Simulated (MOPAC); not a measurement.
# C2H3FO (acetyl fluoride): PM6-DH+

Aim: a geometry optimisation of C2H3FO (acetyl fluoride). 

Program for the calculation: MOPAC 23.2.5.

8 further runs of the same task are left out: 8 set aside as unsound or not needed.

### 1 Starting point

C2H3FO has 7 atoms, charge 0, and is taken as a singlet. As SMILES, `CC(=O)F`. All atoms were displaced at random from a relaxed shape. The run starts from this shape.

Bond lengths: C1–C2 1.473 Å, C2–O3 1.192 Å, C2–F4 1.340 Å, C1–H5 1.080 Å, C1–H6 1.094 Å, C1–H7 1.108 Å. Angles: C1–C2–O3 127.6°, C1–C2–F4 112.3°, O3–C2–F4 120.1°, C2–C1–H5 111.4°, C2–C1–H6 109.8°, C2–C1–H7 107.4°, H5–C1–H6 109.3°, H5–C1–H7 111.4°, H6–C1–H7 107.5°.

### 2 A structure relaxation at PM6-DH+

File mol.mop:

```
mullik cycles=300 precise disp gnorm=0.02 charge=0 pm6-dh+ aux(precision=6) threads=1
optimise of C2H3FO

C      0.473840     0.010569     0.457982
C     -0.678857    -0.026731    -0.458185
O     -1.828035    -0.168360    -0.176389
F     -0.312142     0.097625    -1.740867
H      0.164618    -0.107668     1.485483
H      1.178970    -0.785373     0.198787
H      0.990967     0.977437     0.300989
```

Command:

```
$ mopac mol.mop
```

**Question.** What will come out? Wanted: total energy at the end; dipole moment; HOMO energy; LUMO energy; HOMO–LUMO gap; dispersion energy; heat of formation.

Answer, from the run:

At PM6-DH+:

```
               quantity            value
total energy at the end     -38.54252 Eh
          dipole moment           3.53 D
            HOMO energy        -11.69 eV
            LUMO energy          0.12 eV
          HOMO–LUMO gap         11.81 eV
      dispersion energy     -0.54 kJ/mol
      heat of formation  -100.8 kcal/mol
```

**Reading.** At the final geometry: Bond lengths: C1–C2 1.481 Å, C2–O3 1.194 Å, C2–F4 1.349 Å, C1–H5 1.104 Å, C1–H6 1.104 Å, C1–H7 1.104 Å. Angles: C1–C2–O3 131.6°, C1–C2–F4 113.2°, O3–C2–F4 115.3°, C2–C1–H5 111.1°, C2–C1–H6 112.3°, C2–C1–H7 112.3°, H5–C1–H6 107.2°, H5–C1–H7 107.2°, H6–C1–H7 106.3°. The optimisation took 16 steps and changed the energy by -0.076 eV. Mulliken charges run from -0.78 on C1 to +0.70 on C2. The measured heat of formation at 298 K is -105.7 kcal/mol (CRC Handbook of Chemistry and Physics); the method is off by +4.9 kcal/mol.

**Sources of the measured values.**

From CRC Handbook of Chemistry and Physics, for the gas at 298.15 K: heat of formation -105.7 kcal/mol.

Run time: the MOPAC run behind this (7 atoms in its input) took 0.06 s of wall time on one thread of Arm Neoverse N1. The host was shared with other jobs, which can slow a run.
